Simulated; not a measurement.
According to HSE06 in a plane-wave PAW code, PtS in the tetragonal phase (P4_2/mmc; Pt on 2c, S on 2e) relaxes to a = 3.509 Å, c = 6.057 Å. Pt has 4 nearest neighbours from 2.32 Å (square planar); S has 4 nearest neighbours from 2.32 Å (tetrahedral).

It is gapped at this level: 1.82 eV (direct). The valence maximum lies at M and the conduction minimum at M.

An equation-of-state fit gives a bulk modulus of 137 GPa. Bader charges are Pt +0.31, S -0.31 e.

Measured, for comparison: gap (eV) 0.80 [room temperature; as given in M. J. van Setten, M. Giantomassi, X. Gonze et al., Physical review. B. (2017), arXiv:1709.07349] against 1.82 (no spin–orbit coupling). The calculation is for a static lattice.

The cell is a constructed one: a structure type filled with these elements; the Crystallography Open Database files this formula in space group No. 131, but the cells were not matched. Its standing as an ambient phase is unchecked. The cell was relaxed with HSE06 under the symmetry of its start; whether a distortion lowers the energy is not shown. The run is not spin-polarised. The hybrid was solved on a coarse mesh, the path and, where they were found, the r²SCAN edge points; its band edges are the extreme levels among these. Spin–orbit coupling is left out wherever it is not named.

Potentials: the later of the program's two PAW sets.
